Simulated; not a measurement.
Results of r²SCAN+rVV10 (PAW) for chalcopyrite CdSnP2.

Numerical settings: plane-wave cutoff 560 eV, 8×8×8 k mesh, Fermi–Dirac smearing 0.01 eV, scalar-relativistic PAW data made under PBE.

Shape and atoms are relaxed at each volume.

The direct gap at Γ against volume; x = 100 ln(V/25.225 Å³). One gap is withheld.

```csv
V (Å³/atom),x,gap (eV)
24.216,-4.08,1.011
24.721,-2.02,0.911
25.225,0.00,0.812
25.730,1.98,0.716
26.234,3.92,?
```

**Question.** Fit a straight line to the rows shown, give the volume deformation potential and predict the withheld gap.

**Answer.** Means of the 4 rows: x̄ = -1.030, ȳ = 0.8625 eV. Σ(x − x̄)(y − ȳ) = -0.9939 and Σ(x − x̄)² = 20.404, so the slope is -0.0487 eV per unit of x, and dE_g/d ln V = -4.9 eV. At x = 3.92: 0.8625 + (-0.0487) × (3.92 − (-1.030)) = 0.621 eV. The run gives 0.623 eV, 0.002 eV above the line.

Measured, for comparison: band gap 1.17 eV (temperature not stated, no zero-point or thermal correction, direct or pseudo-direct at Γ; as tabulated in Ghosh et al. (2024), arXiv:2401.16805).

Spin–orbit coupling is not included.

Note: the relaxation could not lower the start's symmetry, so the cell can be a saddle point above a distorted one.
